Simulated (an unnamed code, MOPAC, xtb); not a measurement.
Diatomic NO, multiplicity 2 (the spin of the measured ground state).

Seven points along R, fitted to fifth degree in 1/R; most abundant isotopes. In def2 and cc sets the state is the lowest found near the PBE0 minimum, followed along R.

The state that PM6 reach isn't checked.

Codes used: unnamed code; MOPAC for PM6 (differences of heats of formation); xtb for the GFN methods. Values without a source in brackets are computed. The GFN methods have no spin term and hold the electronic entropy of 300 K.

### Question
What bond length and harmonic frequency does PM6 give?

### Answer
r_e = 1.135 Å, ω_e = 2026 cm⁻¹.

### Question
What bond length and harmonic frequency does GFN2-xTB give?

### Answer
r_e = 1.155 Å, ω_e = 1951 cm⁻¹.

### Question
What bond length and harmonic frequency does B3LYP/def2-TZVPP give, and what D_e (from each atom's lowest state at the same level)?

### Answer
r_e = 1.145 Å, ω_e = 1977 cm⁻¹, D_e = 6.72 eV.

Measured for the ground state: r_e 1.1508 Å, ω_e 1904.1 cm-1, ω_e x_e 14.088 cm-1, B_e 1.7049 cm-1, α_e 0.017542 cm-1 [Irikura, J. Phys. Chem. Ref. Data 36, 389 (2007)]. D_0 6.499 eV [from 0 K enthalpies of formation in NIST CCCBDB]. dipole 0.157 D [compilation of Liu, Meijer and Pérez-Ríos].
